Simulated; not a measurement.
Cubic perovskite KTaO3, treated with r²SCAN (PAW).

Settings: plane-wave cutoff 600 eV, 6×6×6 k mesh, scalar-relativistic PAW data made under PBE.

Computed at the level's own relaxed cell.

Elastic tensor (GPa, Voigt notation, ions relaxed):

```
  461.6    82.8    82.8     0.0     0.0     0.0
   82.8   461.6    82.8     0.0     0.0     0.0
   82.8    82.8   461.6     0.0     0.0     0.0
    0.0     0.0     0.0   107.7     0.0     0.0
    0.0     0.0     0.0     0.0   107.7     0.0
    0.0     0.0     0.0     0.0     0.0   107.7
```

Task: Work out the Voigt, Reuss and Hill averages of the bulk and shear moduli, Young's modulus and Poisson's ratio from the printed constants.

Result: K_V = [C11 + C22 + C33 + 2(C12 + C13 + C23)]/9 = [1384.8 + 2 × 248.4]/9 = 209.1 GPa. G_V = [1384.8 − 248.4 + 3 × 323.1]/15 = 140.4 GPa. From the compliances S = C⁻¹, K_R = 209.1 and G_R = 130.2 GPa. Hill means: K = 209.1, G = 135.3 GPa. E = 9KG/(3K + G) = 334 GPa, ν = (3K − 2G)/(6K + 2G) = 0.23, K/G = 1.55.

Measured, for comparison: elastic constant C11 431 GPa, elastic constant C12 103 GPa, elastic constant C44 109 GPa (temperature not stated, no zero-point or thermal correction; as tabulated in arXiv:2111.11352). Computed less measured: elastic constant C11 +7 %, elastic constant C12 -20 %, elastic constant C44 -1 %.

Note: the relaxation could not lower the start's symmetry, so the cell can be a saddle point above a distorted one.

Spin–orbit coupling is not included.
